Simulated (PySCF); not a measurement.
# SiO2 (silicon dioxide molecule) at BHLYP/cc-pVTZ

Aim: the vertical ionisation energy of SiO2 (silicon dioxide molecule) at BHLYP/cc-pVTZ, from 2 runs. 

The calculation is run with PySCF 2.14.0.

2 further runs of the same task are left out: 2 set aside as unsound or not needed.

**1. Starting point**

SiO2 has 3 atoms, charge 0, and is taken as a singlet. SMILES: `O=[Si]=O`. The shape is that of a PBE0-D4/def2-TZVP optimisation.

Bond lengths: O1–Si2 1.506 Å, Si2–O3 1.506 Å. Angles: O1–Si2–O3 180.0°.

**2. The energy at BHLYP/cc-pVTZ**

Input file input.py:

```python
from pyscf import gto, dft

molecule = gto.M(
    atom=[
    ('O', (0.697730, 1.229600, 0.518760)),
    ('Si', (-0.000010, 0.000000, -0.000000)),
    ('O', (-0.697730, -1.229610, -0.518760)),
],
    verbose=4,
    charge=0,
    basis='cc-pvtz',
    max_memory=1860,
    spin=0,
)

mf = dft.RKS(molecule, xc='bhandhlyp')
mf.conv_tol = 1e-10
mf.grids.level = 5
mf.kernel()
if not mf.converged:
    mf = mf.newton().run(mf.mo_coeff, mf.mo_occ)

energy = mf.e_tot
print(f'total energy: {energy:.8f} hartree')
```

Started as:

```console
OMP_NUM_THREADS=1 python input.py
```

Log:

```text
PySCF version 2.14.0

[INPUT] num. atoms = 3
[INPUT] num. electrons = 30
[INPUT] charge = 0
[INPUT] spin (= nelec alpha-beta = 2S) = 0
[INPUT] symmetry False subgroup None
[INPUT] Mole.unit = angstrom
[INPUT] Symbol           X                Y                Z      unit          X                Y                Z       unit  Magmom
[INPUT]  1 O      0.697730000000   1.229600000000   0.518760000000 AA    1.318518608893   2.323607242765   0.980314324379 Bohr   0.0
[INPUT]  2 Si    -0.000010000000   0.000000000000   0.000000000000 AA   -0.000018897261   0.000000000000   0.000000000000 Bohr   0.0
[INPUT]  3 O     -0.697730000000  -1.229610000000  -0.518760000000 AA   -1.318518608893  -2.323626140026  -0.980314324379 Bohr   0.0

nuclear repulsion = 89.9564389905779
number of shells = 27
number of NR pGTOs = 143
number of NR cGTOs = 94
basis = cc-pvtz
ecp = {}

******** <class 'pyscf.dft.rks.RKS'> ********
method = RKS
initial guess = minao
damping factor = 0
level_shift factor = 0
DIIS = <class 'pyscf.scf.diis.CDIIS'>
diis_start_cycle = 1
diis_space = 8
diis_damp = 0
SCF conv_tol = 1e-10
SCF conv_tol_grad = None
SCF max_cycles = 50
direct_scf = True
direct_scf_tol = 1e-13
XC library pyscf.dft.libxc version 7.0.0
    S. Lehtola, C. Steigemann, M. J.T. Oliveira, and M. A.L. Marques.,  SoftwareX 7, 1–5 (2018)
XC functionals = bhandhlyp
    Defined through Gaussian implementation.
radial grids:
    Treutler-Ahlrichs [JCP 102, 346 (1995); DOI:10.1063/1.469408] (M4) radial grids

becke partition: Becke, JCP 88, 2547 (1988); DOI:10.1063/1.454033
pruning grids: <function nwchem_prune>
grids dens level: 5
symmetrized grids: False
atomic radii adjust function: <function treutler_atomic_radii_adjust>
small_rho_cutoff = 0
Set gradient conv threshold to 1e-05
Initial guess from minao.
tot grids = 129512
init E= -440.093298031952
  HOMO = -0.485392838909067  LUMO = -0.169232612370465  gap/eV = 8.60316
cycle= 1 E= -439.669015180772  delta_E= 0.424  |g|= 1.15  |ddm|= 1.69
  HOMO = -0.266042319518305  LUMO = -0.0635842027047158  gap/eV = 5.50917
cycle= 2 E= -439.169599892784  delta_E= 0.499  |g|= 1.97  |ddm|=  1.3
  HOMO = -0.417703955965036  LUMO = -0.0913472947142768  gap/eV = 8.88062
cycle= 3 E= -439.933441550436  delta_E= -0.764  |g|= 0.0322  |ddm|= 0.81
  HOMO = -0.416078519194749  LUMO = -0.0871876011727046  gap/eV = 8.94958
cycle= 4 E= -439.933759409175  delta_E= -0.000318  |g|= 0.00794  |ddm|= 0.0306
  HOMO = -0.416694005401369  LUMO = -0.0868912877764405  gap/eV = 8.97439
cycle= 5 E= -439.933778347637  delta_E= -1.89e-05  |g|= 0.00117  |ddm|= 0.00547
  HOMO = -0.416509430298218  LUMO = -0.0867720979243138  gap/eV = 8.97261
cycle= 6 E= -439.933779551146  delta_E= -1.2e-06  |g|= 0.000436  |ddm|= 0.00176
  HOMO = -0.416542438106161  LUMO = -0.0868727892953594  gap/eV = 8.97077
cycle= 7 E= -439.933779664153  delta_E= -1.13e-07  |g|= 9.2e-05  |ddm|= 0.000576
  HOMO = -0.416527301694061  LUMO = -0.0868640646063792  gap/eV = 8.97059
cycle= 8 E= -439.933779667431  delta_E= -3.28e-09  |g|= 3.6e-05  |ddm|= 0.000104
  HOMO = -0.416528045230207  LUMO = -0.0868644033395132  gap/eV = 8.97060
cycle= 9 E= -439.933779667565  delta_E= -1.33e-10  |g|= 2.44e-05  |ddm|= 2.28e-05
  HOMO = -0.416528766275551  LUMO = -0.0868646741873302  gap/eV = 8.97062
cycle= 10 E= -439.933779667676  delta_E= -1.11e-10  |g|= 2.76e-06  |ddm|= 1.08e-05
  HOMO = -0.416528860802041  LUMO = -0.0868647830941445  gap/eV = 8.97062
cycle= 11 E= -439.933779667677  delta_E= -1.71e-12  |g|= 1.03e-07  |ddm|= 2.07e-06
  HOMO = -0.416528819803566  LUMO = -0.0868647541296301  gap/eV = 8.97062
Extra cycle  E= -439.933779667676  delta_E= 1.59e-12  |g|= 9.5e-08  |ddm|= 1.62e-07
converged SCF energy = -439.933779667676
total energy: -439.93377967 hartree
```

It took 11 s on 1 thread of Arm Neoverse V2, shared host; peak memory 0.45 GiB.

**3. The doublet cation, same level**

Input file run.py:

```python
from pyscf import gto, dft

system = gto.Mole()
system.atom = [
    ('O', (0.697730, 1.229600, 0.518760)),
    ('Si', (-0.000010, 0.000000, -0.000000)),
    ('O', (-0.697730, -1.229610, -0.518760)),
]
system.verbose = 3
system.spin = 1
system.basis = 'cc-pvtz'
system.charge = 1
system.max_memory = 1860
system.build()

mf = dft.UKS(system, xc='bhandhlyp')
mf.conv_tol = 1e-10
mf.grids.level = 5
mf.kernel()
if not mf.converged:
    mf = mf.newton().run(mf.mo_coeff, mf.mo_occ)

e_tot = mf.e_tot
print('Final energy', e_tot)
```

Started as:

```console
OMP_NUM_THREADS=1 python run.py
```

Log:

```text
WARN: HOMO -0.485392838909067 >= LUMO -0.485392838909068

converged SCF energy = -439.477346920355  <S^2> = 0.85173173  2S+1 = 2.0992682
Final energy -439.4773469203554
```

It took 19 s on 1 thread of Arm Neoverse V2, shared host; peak memory 0.46 GiB.

**4. Results**

Level: BHLYP/cc-pVTZ.

```
                                          quantity          value
                        singlet SiO2: total energy  -439.93378 Eh
                       singlet SiO2: dipole moment         0.00 D
                         singlet SiO2: HOMO energy      -11.33 eV
                         singlet SiO2: LUMO energy       -2.36 eV
                       singlet SiO2: HOMO–LUMO gap        8.97 eV
                      doublet cation: total energy  -439.47735 Eh
doublet cation: HOMO energy (highest over α and β)      -18.15 eV
 doublet cation: LUMO energy (lowest over α and β)      -13.57 eV
                              doublet cation: ⟨S²⟩          0.852
vertical ionisation energy (to the doublet cation)      12.420 eV
```

Removing an electron at fixed nuclei costs 12.42 eV (1198 kJ/mol). The negative HOMO energy of the first species, 11.33 eV, lies 1.09 eV below that difference. Mulliken charges (singlet SiO2) run from -0.42 on O1 to +0.84 on Si2; they depend strongly on the basis. ⟨S²⟩ (doublet cation) is 0.85 where a pure doublet has 0.75: the reference is spin-contaminated.
